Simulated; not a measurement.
# AlHO (singlet): one geometry, many settings at distance Al1–H3 = 5.280 Å

What do other methods and options give for AlHO (singlet) at this geometry, and how long do they take?

Computed with an electronic-structure code, Gaussian basis. Level: the settings change from run to run.

24 further runs of the same task are left out: 6 for a known fault of the program, 2 for a mislabelled method, 9 that didn't finish, 7 set aside as unsound or not needed.

## Step 1: The system

The geometry derives from a PBE0/def2-TZVP stationary point (not a proven minimum). One bond is set to the value named and the two fragments are kept rigid.

3 atoms, charge 0, spin multiplicity 1.

Atoms are counted from 1 here; the program's logs count them from 0.

Bond lengths: Al1–O2 1.594 Å.

## Step 2: HF/6-31G

in.yaml

```yaml
crystal:
  periodic: [false, false, false]
  atoms:
    - {symbol: Al, position_ang: [0.000000, 0.000000, -1.228751]}
    - {symbol: O, position_ang: [0.000000, 0.000000, -2.822499]}
    - {symbol: H, position_ang: [0.000000, 0.000000, 4.051249]}
basis:
  gaussian: {orbitals: 6-31G}
magnetization: {spin_polarized: false}
hamiltonian: {xc: hf}
output: {forces: true, orbitals: {seedname: orbitals}}
```

The run is started by

```
> dft run in.yaml --threads 1 --pin off --events-out ev --progress --plain --max-ram 2393MiB
```

The program printed:

```text
Functional definition: HF
  name "HF"
  cite "Fock, Z. Phys. 61, 126 (1930) doi:10.1007/BF01340294"
  parent pbe
  exchange = exact_x
  correlation = 0
248 factors; integrals over basis functions are off by at most 3.3e-4 eV
mean field evaluation 1: about -8612.8908 eV, gradient 5.7e1 eV
mean field evaluation 2: about -8612.8978 eV, gradient 5.7e1 eV
mean field evaluation 4: about -8619.3615 eV, gradient 2.6e1 eV
mean field evaluation 8: about -8621.7944 eV, gradient 1.7e1 eV
mean field evaluation 16: about -8625.5161 eV, gradient 6.6e-6 eV
mean field evaluation 32: about -8625.1620 eV, gradient 3.7e-3 eV
mean field -8625.51609904 eV, -316.9818700549 hartree, gradient 1.1e-5 eV, S^2 0.000000; 1 other end points of the search recorded, 0 dependent functions left out
the calculation of the forces begins
reference -8625.51609904 eV, -316.9818700549 hartree; 11, 11 occupied and 13, 13 virtual orbitals, 248 factors
Total energy: -8625.51609904 eV, -316.9818700549 hartree
Atom 0 at     0.000000     0.000000    -1.228751 Å, force    -0.000000     0.000000     2.907978 eV/Å
Atom 1 at     0.000000     0.000000    -2.822499 Å, force     0.000000    -0.000000    -2.351455 eV/Å
Atom 2 at     0.000000     0.000000     4.051249 Å, force     0.000000     0.000000    -0.556522 eV/Å
Dipole moment:    -0.000000    -0.000000     1.072300 e Å
```

Wall time 0.21 s (1 thread of Arm Neoverse V1, shared host).

## Step 3: MRCISD+Q(relaxed)(2,2)/6-31G

Edit in.yaml of step 2 so:

```diff
@@ -8,4 +8,2 @@
   gaussian: {orbitals: 6-31G}
-magnetization: {spin_polarized: false}
-hamiltonian: {xc: hf}
-output: {forces: true, orbitals: {seedname: orbitals}}
+correlation: {method: fic_mrcisd_q_relaxed, electrons: outside_noble_gas, active_space: {window: {electrons: 2, orbitals: 2}}}
```

The command is unchanged.

The program printed, cut to the lines that bear on the results:

```text
Functional definition: HF
  name "HF"
  cite "Fock, Z. Phys. 61, 126 (1930) doi:10.1007/BF01340294"
  parent pbe
[...]
248 factors; integrals over basis functions are off by at most 3.3e-4 eV
[...]
mean field -8625.51609904 eV, -316.9818700549 hartree, gradient 7.9e-6 eV, S^2 0.000000; 9 other end points of the search recorded, 0 dependent functions left out; unrestricted orbitals would lower it
reference -8625.51609904 eV, -316.9818700549 hartree; 11, 11 occupied and 13, 13 virtual orbitals, 248 factors
state -8630.86380092 eV, -317.1783944742 hartree
contracted CI cycle   1: correlation 0.00000000 eV, 0.0000000000 hartree, residual 1.59e1 eV
contracted CI cycle   2: correlation -3.14407077 eV, -0.1155424695 hartree, residual 2.50e0 eV
contracted CI cycle   3: correlation -3.29165144 eV, -0.1209659592 hartree, residual 9.38e-1 eV
contracted CI cycle   4: correlation -3.30895813 eV, -0.1216019685 hartree, residual 2.22e-1 eV
contracted CI cycle   5: correlation -3.31027797 eV, -0.1216504716 hartree, residual 6.89e-2 eV
contracted CI cycle   6: correlation -3.31038165 eV, -0.1216542816 hartree, residual 2.37e-2 eV
contracted CI cycle   7: correlation -3.31039830 eV, -0.1216548937 hartree, residual 9.87e-3 eV
contracted CI cycle   8: correlation -3.31040179 eV, -0.1216550221 hartree, residual 6.16e-3 eV
contracted CI cycle   9: correlation -3.31040323 eV, -0.1216550747 hartree, residual 3.21e-3 eV
contracted CI cycle  10: correlation -3.31040347 eV, -0.1216550838 hartree, residual 1.13e-3 eV
state -8630.86380092 eV, -317.1783944742 hartree; corrected -8634.42243541 eV, -317.3091718796 hartree
Total energy: -8634.42243541 eV, -317.3091718796 hartree
```

Wall time 0.9 s (1 thread of Arm Neoverse V1, shared host).

From the report: 2 determinants; active occupations 1.00, 1.00.

## Step 4: HF/def2-SVPD

in.yaml

```yaml
crystal:
  periodic: [false, false, false]
  atoms:
    - {symbol: Al, position_ang: [0.000000, 0.000000, -1.228751]}
    - {symbol: O, position_ang: [0.000000, 0.000000, -2.822499]}
    - {symbol: H, position_ang: [0.000000, 0.000000, 4.051249]}
basis:
  gaussian: {orbitals: def2-SVPD}
magnetization: {spin_polarized: false}
hamiltonian: {xc: hf}
output: {orbitals: {seedname: orbitals}}
```

Same command.

The program printed:

```text
Functional definition: HF
  name "HF"
  cite "Fock, Z. Phys. 61, 126 (1930) doi:10.1007/BF01340294"
  parent pbe
  exchange = exact_x
  correlation = 0
552 factors; their error is unknown
mean field evaluation 1: about -8610.5879 eV, gradient 5.9e1 eV
mean field evaluation 2: about -8329.2943 eV, gradient 1.7e2 eV
mean field evaluation 4: about -8616.5449 eV, gradient 2.8e1 eV
mean field evaluation 8: about -8620.8978 eV, gradient 1.6e1 eV
mean field evaluation 16: about -8623.8216 eV, gradient 3.0e-1 eV
mean field evaluation 32: about -8613.3048 eV, gradient 1.1e1 eV
mean field -8623.82191552 eV, -316.9196099588 hartree, gradient 1.0e-5 eV, S^2 0.000000; 2 other end points of the search recorded, 0 dependent functions left out
reference -8623.82191552 eV, -316.9196099588 hartree; 11, 11 occupied and 44, 44 virtual orbitals, 552 factors
Total energy: -8623.82191552 eV, -316.9196099588 hartree
```

Run time: 0.36 s. Hardware: 1 thread of Arm Neoverse V1, shared host.

## Step 5: CASSCF(4,2)/STO-3G

Edit in.yaml of step 4 so:

```diff
@@ -7,5 +7,5 @@
 basis:
-  gaussian: {orbitals: def2-SVPD}
-magnetization: {spin_polarized: false}
-hamiltonian: {xc: hf}
-output: {orbitals: {seedname: orbitals}}
+  gaussian: {orbitals: STO-3G}
+correlation: {active_space: {window: {electrons: 4, orbitals: 2}}}
+accuracy: high
+output: {forces: true}
```

Same command.

The program printed, cut to the lines that bear on the results:

```text
Functional definition: HF
  name "HF"
  cite "Fock, Z. Phys. 61, 126 (1930) doi:10.1007/BF01340294"
  parent pbe
[...]
237 factors; integrals over basis functions are off by at most 2.5e-8 eV
[...]
mean field -8516.15727032 eV, -312.9630072255 hartree, gradient 9.5e-8 eV, S^2 0.000000; 7 other end points of the search recorded, 0 dependent functions left out
reference -8516.15727032 eV, -312.9630072255 hartree; 11, 11 occupied and 4, 4 virtual orbitals, 237 factors
state -8516.15727032 eV, -312.9630072255 hartree
[...]
Total energy: -8516.15727032 eV, -312.9630072255 hartree
Atom 0 at     0.000000     0.000000    -1.228751 Å, force    -0.000000     0.000000     0.534439 eV/Å
Atom 1 at     0.000000     0.000000    -2.822499 Å, force     0.000000    -0.000000    -0.211293 eV/Å
Atom 2 at     0.000000     0.000000     4.051249 Å, force     0.000000    -0.000000    -0.323146 eV/Å
Dipole moment:     0.000000    -0.000000    -0.411276 e Å
```

Run time: 0.36 s. Hardware: 1 thread of Arm Neoverse V1, shared host.

From the report: 1 determinant; active occupations 2.00, 2.00. With so small a space the active step adds no correlation: the energy is the mean field's.

## Step 6: NEVPT4(SD)(2,3)/6-31G

in.yaml

```yaml
crystal:
  periodic: [false, false, false]
  atoms:
    - {symbol: Al, position_ang: [0.000000, 0.000000, -1.228751]}
    - {symbol: O, position_ang: [0.000000, 0.000000, -2.822499]}
    - {symbol: H, position_ang: [0.000000, 0.000000, 4.051249]}
basis:
  gaussian: {orbitals: 6-31G}
correlation: {method: fic_nevpt4_sd, electrons: outside_noble_gas, active_space: {window: {electrons: 2, orbitals: 3}, states: [{multiplicity: 1, weights: [0.5, 0.5, 0.5]}], root: 2}}
scf: {lower_state_search: full}
```

The command is unchanged.

The program printed, cut to the lines that bear on the results:

```text
Functional definition: HF
  name "HF"
  cite "Fock, Z. Phys. 61, 126 (1930) doi:10.1007/BF01340294"
  parent pbe
[...]
435 factors; integrals over basis functions are off by at most 8.5e-8 eV
[...]
mean field -8625.51618702 eV, -316.9818732883 hartree, gradient 7.7e-6 eV, S^2 0.000000; 9 other end points of the search recorded, 0 dependent functions left out; unrestricted orbitals would lower it
reference -8625.51618702 eV, -316.9818732883 hartree; 11, 11 occupied and 13, 13 virtual orbitals, 435 factors
state -8629.92513068 eV, -317.1438989792 hartree
state -8625.06632045 eV, -316.9653409966 hartree
state -8621.08891926 eV, -316.8191741987 hartree
state -8629.92513068 eV, -317.1438989792 hartree; corrected -8635.45698049 eV, -317.3471907102 hartree
state -8625.06632045 eV, -316.9653409966 hartree; corrected -8630.79969838 eV, -317.1760387495 hartree
[...]
state -8625.06632045 eV, -316.9653409966 hartree; corrected -8630.79969838 eV, -317.1760387495 hartree
state -8621.08891926 eV, -316.8191741987 hartree; corrected -8627.74363318 eV, -317.0637304247 hartree
state -8627.02499707 eV, -317.0373210346 hartree
state -8623.46362523 eV, -316.9064430336 hartree
state -8621.53563448 eV, -316.8355906803 hartree
state -8627.02499707 eV, -317.0373210346 hartree; corrected -8636.99607900 eV, -317.4037515372 hartree
state -8623.46362523 eV, -316.9064430336 hartree; corrected -8840.54796488 eV, -324.8841453708 hartree
state -8621.53563448 eV, -316.8355906803 hartree; corrected -8633.78722451 eV, -317.2858283094 hartree
state -8629.92513068 eV, -317.1438989792 hartree; corrected -8635.45698049 eV, -317.3471907102 hartree
state -8625.06632045 eV, -316.9653409966 hartree; corrected -8630.79969838 eV, -317.1760387495 hartree
state -8621.08891926 eV, -316.8191741987 hartree; corrected -8627.74363318 eV, -317.0637304247 hartree
Total energy: -8627.74363318 eV, -317.0637304247 hartree
```

Run time: 1.8 s. Hardware: 1 thread of Arm Neoverse V1, shared host.

From the report: 5 determinants; active occupations (of the averaged states) 1.33, 0.33, 0.33.

## Step 7: CCSDT on RHF/def2-mTZVP

in.yaml

```yaml
crystal:
  periodic: [false, false, false]
  atoms:
    - {symbol: Al, position_ang: [0.000000, 0.000000, -1.228751]}
    - {symbol: O, position_ang: [0.000000, 0.000000, -2.822499]}
    - {symbol: H, position_ang: [0.000000, 0.000000, 4.051249]}
basis:
  gaussian: {orbitals: def2-mTZVP}
magnetization: {spin_polarized: false}
correlation: {method: ccsdt, electrons: valence}
scf: {lower_state_search: full}
```

Same command.

The program printed, cut to the lines that bear on the results:

```text
Functional definition: HF
  name "HF"
  cite "Fock, Z. Phys. 61, 126 (1930) doi:10.1007/BF01340294"
  parent pbe
[...]
728 factors; integrals over basis functions are off by at most 1.7e-7 eV
[...]
mean field -8628.42749806 eV, -317.0888619956 hartree, gradient 1.4e-6 eV, S^2 0.000000; 4 other end points of the search recorded, 0 dependent functions left out; unrestricted orbitals would lower it
[...]
determinant -8628.42749806 eV, -317.0888619956 hartree, with singles and doubles -8638.79021002 eV, -317.4696846360 hartree
determinant -8628.01977056 eV, -317.0738782864 hartree, with singles and doubles -8638.66024979 eV, -317.4649086857 hartree
determinant -8625.38649156 eV, -316.9771070680 hartree, with no singles and doubles
determinant -8628.42749806 eV, -317.0888619956 hartree, with singles and doubles -8639.58808591 eV, -317.4990060341 hartree
determinant -8628.01977056 eV, -317.0738782864 hartree, with singles and doubles -8639.55633370 eV, -317.4978391619 hartree
unrestricted determinant -8633.56317539 eV, -317.2775946563 hartree, S^2 1.1634
6 core orbitals not correlated: weight in the atoms' cores, before any rotation towards them, 1.000 or more for the frozen orbitals, at most 0.000 for the correlated occupied ones
reference -8628.42749806 eV, -317.0888619956 hartree; 5, 5 occupied and 38, 38 virtual orbitals, 728 factors
second order -10.87746598 eV of doubles, -0.00000000 eV of singles
cycle   1  -8.35986436 eV  change    -1.4e0 eV  update   1.8e-1
[...]
cycle  30  -12.08669158 eV  change   -3.8e-7 eV  update   7.1e-8
WARN: these amplitudes may be one of several solutions (largest doubles amplitude 0.97, level shift 9.56 eV)
Total energy: -8640.51418964 eV, -317.5330397185 hartree
```

Run time: 14 s. Hardware: 1 thread of Arm Neoverse V1, shared host.

From the report: correlation -12.0867 eV; T1 0.065; largest double amplitude 0.97. The report flags that the cluster equations may have other roots.

## Step 8: All runs side by side

Where basis and cores are those of an earlier FCI/6-31G run (-8635.6230 eV), and the state is the same kind, the miss against it is given. † marks a result that the program doubts.

```tsv
level	correlated	functions	energy (eV)	from FCI (meV)	time
HF/6-31G		24	-8625.5161	10106.9	0.21 s
MRCISD+Q(relaxed)(2,2)/6-31G	outside noble gas	24	-8634.4224	1200.5	0.9 s
HF/def2-SVPD		55	-8623.8219		0.36 s
CASSCF(4,2)/STO-3G		15	-8516.1573		0.36 s
NEVPT4(SD)(2,3)/6-31G (excited root 2 of an average)	outside noble gas	24	-8627.7436		1.8 s
CCSDT on RHF/def2-mTZVP †	valence	49	-8640.5142		14 s
```

## Step 9: What came out

| quantity | value |
| --- | --- |
| runs | 6 |
| quickest | HF/6-31G, 0.21 s |
| slowest | CCSDT on RHF/def2-mTZVP †, 14 s |

Total energies in different bases, with other cores or another treatment of relativity can't be set against each other. CCSDT on RHF/def2-mTZVP † took 67 times as long as HF/6-31G; the jobs differ in more than the method. Hartree-Fock, CASSCF and CASCI lack dynamic correlation by design.
